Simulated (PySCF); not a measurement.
**revPBE/def2-SVPD run of C3H6 (cyclopropane)**

Aim: the energy change on altering one bond length of C3H6 (cyclopropane) at revPBE/def2-SVPD, from 2 runs. Input form: a Python script.

The calculation is run with PySCF 2.14.0.

1 further run of the same task is left out (set aside as unsound or not needed).

### 1 The system as given

C3H6: 9 atoms, total charge 0, spin state singlet. SMILES: `C1CC1`. Geometry: relaxed at PBE0-D4/def2-TZVP.

Bond lengths: C1–C2 1.497 Å, C1–C3 1.497 Å, C2–C3 1.497 Å, C1–H4 1.083 Å, C1–H5 1.083 Å, C2–H6 1.083 Å, C2–H7 1.083 Å, C3–H8 1.083 Å, C3–H9 1.083 Å. Some angles: C1–C2–C3 60.0°, C2–C1–C3 60.0°, C1–C3–C2 60.0°, C1–C2–H6 118.0°, C1–C2–H7 118.0°, C3–C2–H6 118.0°, C3–C2–H7 118.0°, C2–C1–H4 118.0°, C2–C1–H5 118.0°, C3–C1–H4 118.0°.

### 2 A single-point energy at revPBE/def2-SVPD

calc.py

```python
# C1CC1
from pyscf import gto, dft

molecule = gto.M(
    atom='''
C     -0.978689     0.036472    -1.296352
C      1.383468     0.887415     0.007370
C     -0.349032    -0.952989     1.278211
H     -2.519761     1.372319    -1.462270
H     -0.793307    -1.236637    -2.887502
H      1.447719     2.801897     0.727356
H      3.174362     0.192752    -0.697498
H      0.264562    -2.898651     1.436759
H     -1.462081    -0.289884     2.861990
''',
    verbose=4,
    basis='def2-svpd',
    unit='bohr',
    max_memory=1860,
)

mf = dft.RKS(molecule, xc='revpbe')
mf.conv_tol = 1e-10
mf.grids.level = 5
mf.kernel()
if not mf.converged:
    mf = mf.newton().run(mf.mo_coeff, mf.mo_occ)

etot = mf.e_tot
print('E(%s) = %.9f' % ('REVPBE', etot))
```

Command:

```console
$ OMP_NUM_THREADS=1 python calc.py
```

The program printed:

```text
PySCF version 2.14.0

[INPUT] num. atoms = 9
[INPUT] num. electrons = 24
[INPUT] charge = 0
[INPUT] spin (= nelec alpha-beta = 2S) = 0
[INPUT] symmetry False subgroup None
[INPUT] Mole.unit = bohr
[INPUT] Symbol           X                Y                Z      unit          X                Y                Z       unit  Magmom
[INPUT]  1 C     -0.517899915378   0.019300151237  -0.685999935731 AA   -0.978689000000   0.036472000000  -1.296352000000 Bohr   0.0
[INPUT]  2 C      0.732099737637   0.469599794629   0.003900036044 AA    1.383468000000   0.887415000000   0.007370000000 Bohr   0.0
[INPUT]  3 C     -0.184699780282  -0.504300061057   0.676400131947 AA   -0.349032000000  -0.952989000000   1.278211000000 Bohr   0.0
[INPUT]  4 H     -1.333400098165   0.726199940913  -0.773799960212 AA   -2.519761000000   1.372319000000  -1.462270000000 Bohr   0.0
[INPUT]  5 H     -0.419799985663  -0.654400118580  -1.528000254886 AA   -0.793307000000  -1.236637000000  -2.887502000000 Bohr   0.0
[INPUT]  6 H      0.766099902616   1.482700039745   0.384900219426 AA    1.447719000000   2.801897000000   0.727356000000 Bohr   0.0
[INPUT]  7 H      1.679800029610   0.101999965759  -0.369100046262 AA    3.174362000000   0.192752000000  -0.697498000000 Bohr   0.0
[INPUT]  8 H      0.140000181275  -1.533900051610   0.760300120384 AA    0.264562000000  -2.898651000000   1.436759000000 Bohr   0.0
[INPUT]  9 H     -0.773699945719  -0.153400006610   1.514499885881 AA   -1.462081000000  -0.289884000000   2.861990000000 Bohr   0.0

nuclear repulsion = 76.0739118903266
number of shells = 48
number of NR pGTOs = 150
number of NR cGTOs = 108
basis = def2-svpd
ecp = {}

******** <class 'pyscf.dft.rks.RKS'> ********
method = RKS
initial guess = minao
damping factor = 0
level_shift factor = 0
DIIS = <class 'pyscf.scf.diis.CDIIS'>
diis_start_cycle = 1
diis_space = 8
diis_damp = 0
SCF conv_tol = 1e-10
SCF conv_tol_grad = None
SCF max_cycles = 50
direct_scf = True
direct_scf_tol = 1e-13
XC library pyscf.dft.libxc version 7.0.0
    S. Lehtola, C. Steigemann, M. J.T. Oliveira, and M. A.L. Marques.,  SoftwareX 7, 1–5 (2018)
XC functionals = revpbe
    Y. Zhang and W. Yang.,  Phys. Rev. Lett. 80, 890 (1998)
    J. P. Perdew, K. Burke, and M. Ernzerhof.,  Phys. Rev. Lett. 77, 3865 (1996)
    J. P. Perdew, K. Burke, and M. Ernzerhof.,  Phys. Rev. Lett. 78, 1396 (1997)
radial grids:
    Treutler-Ahlrichs [JCP 102, 346 (1995); DOI:10.1063/1.469408] (M4) radial grids

becke partition: Becke, JCP 88, 2547 (1988); DOI:10.1063/1.454033
pruning grids: <function nwchem_prune>
grids dens level: 5
symmetrized grids: False
atomic radii adjust function: <function treutler_atomic_radii_adjust>
small_rho_cutoff = 0
Set gradient conv threshold to 1e-05
Initial guess from minao.
tot grids = 270176
init E= -117.902172185586
  HOMO = -0.356598549487303  LUMO = -0.0116798168037362  gap/eV = 9.38572
cycle= 1 E= -117.73500594468  delta_E= 0.167  |g|= 0.392  |ddm|= 3.99
  HOMO = -0.167087488189072  LUMO = 0.0337761205204057  gap/eV = 5.46578
cycle= 2 E= -117.669310379503  delta_E= 0.0657  |g|= 0.637  |ddm|= 0.942
  HOMO = -0.258138358233666  LUMO = 0.0156959239034218  gap/eV = 7.45141
cycle= 3 E= -117.781725573078  delta_E= -0.112  |g|= 0.0298  |ddm|= 0.592
  HOMO = -0.259379279408816  LUMO = 0.0145468187418287  gap/eV = 7.45391
cycle= 4 E= -117.781942153804  delta_E= -0.000217  |g|= 0.004  |ddm|= 0.118
  HOMO = -0.259458613295058  LUMO = 0.0143826045161619  gap/eV = 7.45160
cycle= 5 E= -117.781946163876  delta_E= -4.01e-06  |g|= 0.000222  |ddm|= 0.0147
  HOMO = -0.259433964763648  LUMO = 0.0143945752206105  gap/eV = 7.45125
cycle= 6 E= -117.78194617778  delta_E= -1.39e-08  |g|= 2.37e-05  |ddm|= 0.00176
  HOMO = -0.259441732875015  LUMO = 0.0143904386284457  gap/eV = 7.45135
cycle= 7 E= -117.781946177959  delta_E= -1.79e-10  |g|= 1.09e-05  |ddm|= 8.1e-05
  HOMO = -0.259441786714753  LUMO = 0.0143904762354019  gap/eV = 7.45136
cycle= 8 E= -117.781946177989  delta_E= -3e-11  |g|= 1.34e-06  |ddm|= 1.58e-05
  HOMO = -0.259441387390855  LUMO = 0.0143905813574134  gap/eV = 7.45135
Extra cycle  E= -117.781946177989  delta_E= -2.84e-14  |g|= 2.26e-06  |ddm|= 4.59e-06
converged SCF energy = -117.781946177989
E(REVPBE) = -117.781946178
```

It took 59 s on 1 thread of Intel Xeon at 2.50GHz (Skylake/Cascade Lake), shared host; peak memory 0.55 GiB.

### 3 The distorted shape, same level

calc.py

```python
from pyscf import gto, dft

molecule = gto.Mole()
molecule.atom = '''
C   -0.547326   0.221384  -0.433433
C    0.702674   0.671684   0.256467
C   -0.214126  -0.302216   0.928967
H   -1.362826   0.928284  -0.521233
H   -0.419800  -0.654400  -1.528000
H    0.736674   1.684784   0.637467
H    1.650374   0.304084  -0.116533
H    0.110574  -1.331816   1.012867
H   -0.803126   0.048684   1.767067
'''
molecule.charge = 0
molecule.verbose = 3
molecule.basis = 'def2-svpd'
molecule.max_memory = 1860
molecule.build()

mf = dft.RKS(molecule, xc='revpbe')
mf.conv_tol = 1e-10
mf.grids.level = 5
mf.kernel()
if not mf.converged:
    mf = mf.newton().run(mf.mo_coeff, mf.mo_occ)

energy = mf.e_tot
print('E(%s) = %.9f' % ('REVPBE', energy))
```

Command:

```console
$ OMP_NUM_THREADS=1 python calc.py
```

The program printed:

```text
converged SCF energy = -117.748993915274
E(REVPBE) = -117.748993915
```

Wall time 67 s (1 thread of Intel Xeon at 2.50GHz (Skylake/Cascade Lake), shared host); peak memory 0.55 GiB.

### 4 Outcome

Level: revPBE/def2-SVPD.

| quantity | value |
| --- | --- |
| first shape: total energy | -117.78195 Eh |
| first shape: dipole moment | 0.00 D |
| first shape: HOMO energy | -7.06 eV |
| first shape: LUMO energy | 0.39 eV |
| first shape: HOMO–LUMO gap | 7.45 eV |
| distorted shape: total energy | -117.74899 Eh |
| distorted shape: dipole moment | 0.32 D |
| distorted shape: HOMO energy | -7.05 eV |
| distorted shape: LUMO energy | -0.18 eV |
| distorted shape: HOMO–LUMO gap | 6.87 eV |
| energy change with the C1–H5 bond stretched from 1.083 to 1.408 Å | 0.897 eV |

With the C1–H5 bond stretched from 1.083 to 1.408 Å the energy rises by 0.90 eV (20.7 kcal/mol). The first shape isn't relaxed at this level, so the change isn't measured from a minimum. Mulliken charges (first shape) run from -0.21 on H7 to +0.42 on C1; in a basis this large or diffuse they mean little.
